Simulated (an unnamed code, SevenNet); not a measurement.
hcp Zn, elastic constant C12

Reference value: 34.8 GPa (measured, 0 K, extrapolated to 0 K; zero-point effects included; as tabulated in Galib et al. (2023), arXiv:2209.08184).

Question: Which of these levels comes closest to the reference?
A. r²SCAN (unnamed code)
B. PBE (unnamed code)
C. SevenNet-l3i5 (SevenNet)
D. LDA (unnamed code)

Answer: B, PBE (unnamed code)

| level (code) | value (GPa) | cell (Å³/atom) | difference (%) |
|---|---|---|---|
| SevenNet-l3i5 (SevenNet) | 73.8 | 15.48 | +112 |
| LDA (unnamed code) | 58.4 | 13.62 | +68 |
| PBE (unnamed code) | 39.0 | 15.24 | +12.1 |
| r²SCAN (unnamed code) | 45.0 | 14.47 | +29 |

The best agreement in this table is that of PBE (+12.1 %). SevenNet-l3i5 (+112 %) misses by most. Of these only PBE lands within 20 %. All 4 levels lie above the reference.

The measured value isn't corrected to a static lattice, so vibrations enter the comparison.  Each level is taken at its own relaxed cell. Cutoffs differ between the levels. The unnamed code's density-functional and Hartree–Fock values are scalar-relativistic unless marked +SOC, with PAW data made under PBE.

Machine-learned potentials (SevenNet-l3i5) are trained on DFT data, which may include these solids.

Differences are worked out from the printed values.
